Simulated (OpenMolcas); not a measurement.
# CH3Cl (chloromethane), step by step

Wanted: the energy (HF/def2-TZVPP), then the energy (CASSCF(14,11)/def2-TZVPP), then the energy (CASPT2(14,11)/def2-TZVPP) of CH3Cl (chloromethane). 

The results are computed with OpenMolcas 26.06.

**Experimental background.**

NIST CCCBDB quotes, for the gas: dipole moment 1.87 D.

How close the calculation comes is told below.

### 1 Starting point

CH3Cl has 5 atoms, charge 0, and is taken as a singlet. SMILES: `CCl`. The shape is that of a PBE0-D4/def2-TZVP optimisation.

Bond lengths: C1–Cl2 1.773 Å, C1–H3 1.087 Å, C1–H4 1.088 Å, C1–H5 1.088 Å. Angles: Cl2–C1–H3 108.7°, Cl2–C1–H4 108.7°, Cl2–C1–H5 108.6°, H3–C1–H4 110.3°, H3–C1–H5 110.3°, H4–C1–H5 110.3°.

### 2 The energy at HF/def2-TZVPP (RICD fitting) (run 1)

coord.xyz reads:

```xyz
5

C     -0.120900     0.010000     0.051300
Cl     1.469400    -0.290800    -0.672500
H     -0.284800    -0.715400     0.844700
H     -0.880000    -0.097100    -0.720100
H     -0.133800     1.019700     0.455100
```

step1.inp reads:

```
&GATEWAY
  BasLib=$CurrDir
  Coord=coord.xyz
  Basis=def2-TZVPP
  Group=NoSym
  RICD

&SEWARD

&SCF
  PrOrbitals=0
```

The basis set def2-TZVPP is read from a file made from the Basis Set Exchange's data (not shown).

Started as:

```console
export MOLCAS_MEM=1860
pymolcas step1.inp > step1.log
```

Output (excerpt; [...] marks lines left out):

```text
--- Start Module: gateway ---
[...]
--- Stop Module: gateway /rc=_RC_ALL_IS_WELL_ ---
--- Start Module: seward ---
[...]
      Basis functions          115
--- Stop Module: seward /rc=_RC_ALL_IS_WELL_ ---
[...]
--- Start Module: scf ---
[...]
       Convergence after  10 Iterations
[...]
::    Total SCF energy                               -499.1408220264
[...]
      Total spin, S                                     0.0000000000
[...]
      Total electronic charge=   26.000000
      Total            charge=   -0.000000
[...]
      Dipole Moment (debye):
      Origin of the operator (angstrom)=    0.9726   -0.1968   -0.4464
                   X= -1.8677E+00               Y=  3.5330E-01               Z=  8.5004E-01           Total=  2.0822E+00
      Quadrupole Moment (debye*angstrom):
[...]
--- Stop Module: scf /rc=_RC_ALL_IS_WELL_ ---
[...]
```

It took 4.2 s on 1 thread of Arm Neoverse V2, shared host; peak memory 0.088 GiB.

### 3 A single-point energy at CASSCF(14,11)/def2-TZVPP (RICD fitting) (run 2)

coord.xyz is that of step 2.

step2.input reads:

```
* CH3Cl CASSCF
>>> EXPORT MOLCAS_PRINT=2

&GATEWAY
 BASLIB=$CurrDir
 COORD=coord.xyz
 BASIS=def2-TZVPP
 GROUP=NoSym
 RICD

&SEWARD

&RASSCF
 FILEORB=$CurrDir/step1.ScfOrb
 SPIN=1
 NACTEL=14 0 0
 INACTIVE=6
 RAS2=11
 ORBLISTING=Few
```

The basis set def2-TZVPP is read from a file made from the Basis Set Exchange's data (not shown).

Started as:

```console
export MOLCAS_MEM=1860
pymolcas step2.input > step2.log
```

Output (excerpt; [...] marks lines left out):

```text
--- Start Module: gateway ---
[...]
--- Stop Module: gateway /rc=_RC_ALL_IS_WELL_ ---
--- Start Module: seward ---
[...]
      Basis functions          115
--- Stop Module: seward /rc=_RC_ALL_IS_WELL_ ---
[...]
--- Start Module: rasscf ---
[...]
      Number of active orbitals                 11
[...]
      Spin quantum number                      0.0
[...]
      Active orbitals                           11
[...]
      Number of CSFs                         32670
[...]
      Number of root(s) required                 1
[...]
 ###    WARNING: Large orbital rotation.                                     ###
 ###############################################################################
      Molecular orbital  14 of symmetry 1 MO space 2  weight is    0.420544
[...]
 ###    WARNING: Large orbital rotation.                                     ###
 ###############################################################################
      Molecular orbital  15 of symmetry 1 MO space 2  weight is    0.352814
[...]
 ###    WARNING: Large orbital rotation.                                     ###
 ###############################################################################
      Molecular orbital  16 of symmetry 1 MO space 2  weight is    0.372431
[...]
      Convergence after 13 iterations
[...]
      printout of CI-coefficients larger than  0.05 for root  1
      energy=    -499.227645
      conf/sym  11111111111     Coeff  Weight
             1  22222220000  -0.97767 0.95583
          1160  22220220200   0.09681 0.00937
          2061  22202220020   0.06183 0.00382
          2276  22ud22200ud   0.05083 0.00258
          2391  2u2d222u0d0  -0.05859 0.00343
          2856  22022220002   0.06178 0.00382
[...]
      Natural orbitals and occupation numbers for root  1
      sym 1:   1.999447   1.983405   1.977548   1.977544   1.972806   1.999487   1.999487   0.019330   0.029028   0.020960
               0.020956
[...]
::    RASSCF root number  1 Total energy:   -499.22764504
[...]
      Total electronic charge=   26.000000
      Total            charge=   -0.000000
[...]
      Dipole Moment (debye):
      Origin of the operator (angstrom)=    0.9726   -0.1968   -0.4464
                   X= -1.6651E+00               Y=  3.1497E-01               Z=  7.5784E-01           Total=  1.8563E+00
      Quadrupole Moment (debye*angstrom):
[...]
--- Stop Module: rasscf /rc=_RC_ALL_IS_WELL_ ---
[...]
```

It took 18 s on 1 thread of Arm Neoverse V2, shared host; peak memory 0.091 GiB.

### 4 A single-point energy at CASPT2(14,11)/def2-TZVPP (RICD fitting) (run 3)

coord.xyz is that of step 3.

step3.input reads:

```
>>> EXPORT MOLCAS_PRINT=2
&GATEWAY
BasLib=$CurrDir
Coord=coord.xyz
Basis=def2-TZVPP
Group=NoSym
RICD
&SEWARD
&RASSCF
FileOrb=$CurrDir/step2.RasOrb
Spin=1
Nactel=14 0 0
Inactive=6
Ras2=11
OrbListing=Few
&CASPT2
IPEA=0.25
Imaginary=0.1
Frozen=6
```

The basis set def2-TZVPP is read from a file made from the Basis Set Exchange's data (not shown).

Started as:

```console
export MOLCAS_MEM=1860
pymolcas step3.input > step3.log
```

Output (excerpt; [...] marks lines left out):

```text
--- Start Module: gateway ---
[...]
--- Stop Module: gateway /rc=_RC_ALL_IS_WELL_ ---
[...]
      Basis functions          115
[...]
--- Start Module: rasscf ---
[...]
      Number of active orbitals                 11
[...]
      Spin quantum number                      0.0
[...]
      Active orbitals                           11
[...]
      Number of CSFs                         32670
[...]
      Number of root(s) required                 1
[...]
      Convergence after  7 iterations
[...]
      printout of CI-coefficients larger than  0.05 for root  1
      energy=    -499.227645
      conf/sym  11111111111     Coeff  Weight
             1  22222220000   0.97767 0.95584
          1160  22220220200  -0.09681 0.00937
          2061  22202220020  -0.06182 0.00382
          2276  22ud22200ud  -0.05084 0.00258
          2391  2u2d222u0d0   0.05859 0.00343
          2856  22022220002  -0.06178 0.00382
[...]
      Natural orbitals and occupation numbers for root  1
      sym 1:   1.999447   1.983406   1.977549   1.977545   1.972807   1.999487   1.999487   0.019328   0.029028   0.020960
               0.020956
[...]
::    RASSCF root number  1 Total energy:   -499.22764504
[...]
      Total electronic charge=   26.000000
      Total            charge=   -0.000000
[...]
      Dipole Moment (debye):
      Origin of the operator (angstrom)=    0.9726   -0.1968   -0.4464
                   X= -1.6651E+00               Y=  3.1498E-01               Z=  7.5786E-01           Total=  1.8564E+00
      Quadrupole Moment (debye*angstrom):
[...]
--- Stop Module: rasscf /rc=_RC_ALL_IS_WELL_ ---
[...]
--- Start Module: caspt2 ---
[...]
 ###    WARNING: User changed nr of frozen orbitals.                         ###
 ###############################################################################
[...]
      E2 (Variational):          -0.2937266921
      Total energy:            -499.5213717359
[...]
      Reference weight:           0.91314
[...]
::    CASPT2 Root  1     Total energy:   -499.52137174
[...]
--- Stop Module: caspt2 /rc=_RC_ALL_IS_WELL_ ---
[...]
```

Run time: 26 s. Hardware: 1 thread of Arm Neoverse V2, shared host; peak memory 0.12 GiB.

### 5 Summary of results

| quantity | value |
| --- | --- |
| run 1, HF/def2-TZVPP: total energy | -499.14082 Eh |
| run 1, HF/def2-TZVPP: dipole moment | 2.08 D |
| run 1, HF/def2-TZVPP: HOMO energy | -11.81 eV |
| run 1, HF/def2-TZVPP: LUMO energy | 3.89 eV |
| run 1, HF/def2-TZVPP: HOMO–LUMO gap | 15.70 eV |
| run 2, CASSCF(14,11)/def2-TZVPP: total energy | -499.22765 Eh |
| run 2, CASSCF(14,11)/def2-TZVPP: dipole moment (CASSCF density) | 1.86 D |
| run 3, CASPT2(14,11)/def2-TZVPP: total energy | -499.52137 Eh |
| run 3, CASPT2(14,11)/def2-TZVPP: dipole moment (CASSCF density) | 1.86 D |

What this shows: Mulliken charges (run 1, HF/def2-TZVPP) run from -0.17 on Cl2 to +0.10 on H3. At HF/def2-TZVPP: The measured dipole moment is 1.87 D (NIST CCCBDB); the computed value is 0.21 D (11 %) too high. Mulliken charges (run 2, CASSCF(14,11)/def2-TZVPP) run from -0.15 on Cl2 to +0.09 on H3; they depend strongly on the basis.
